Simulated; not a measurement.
Question: MgF2 (rutile, space group No. 136) is relaxed with LDA (plane waves, PAW). What lattice parameters of the conventional cell result?

Answer: a = 4.555 Å, c = 3.013 Å.

Question: Give the free coordinates with the occupied sites.

Answer: In one choice of origin and axes:

| atom | site | symmetry | x | y | z |
|---|---|---|---|---|---|
| Mg | 2a | m.mm | 0.0000 | 0.0000 | 0.0000 |
| F | 4f | m.2m | 0.3030 | 0.3030 | 0.0000 |

Question: Is it a metal or does it have a gap at this level?

Answer: A gap of 7.09 eV, direct.

Measured, for comparison: gap (eV) 12.40 [temperature not stated; as given in Andrés Aguado, Andrés Ayuela, José M. López et al., Journal of the Physical Society of Japan (1999), arXiv:cond-mat/9901145] against 7.09. The calculation is for a static lattice.

Space group P4_2/mnm (rutile). The cell was relaxed with LDA under the symmetry of its start.

Potentials: the later of the program's two PAW sets.
